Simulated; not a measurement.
# Ladder of methods for the Γ–Γ gap of fluorite CaF2

Reference value: 12.1 eV (measured, temperature not stated, no zero-point or thermal correction; as tabulated in Cadelano and Cappellini (2011), arXiv:1107.5962).

**Question.** Put these levels in order of the Γ–Γ gap that they give for fluorite CaF2, smallest first: B3LYP (VWN-RPA form), G0W0@PBE, HSE06, Hartree–Fock.

**Answer.** HSE06 (9.63 eV), B3LYP (VWN-RPA form) (9.89 eV), G0W0@PBE (11.30 eV), Hartree–Fock (19.26 eV)

Differences against the reference: B3LYP (VWN-RPA form) -2.21 eV, HSE06 -2.47 eV, Hartree–Fock +7.16 eV, G0W0@PBE -0.80 eV.

Computed values are for a static lattice; measured ones hold zero-point and thermal shifts unless a correction is named.  Values are at the measured cell. The program's density-functional and Hartree–Fock values are scalar-relativistic unless marked +SOC, with PAW data made under PBE.

Differences are worked out from the printed values.
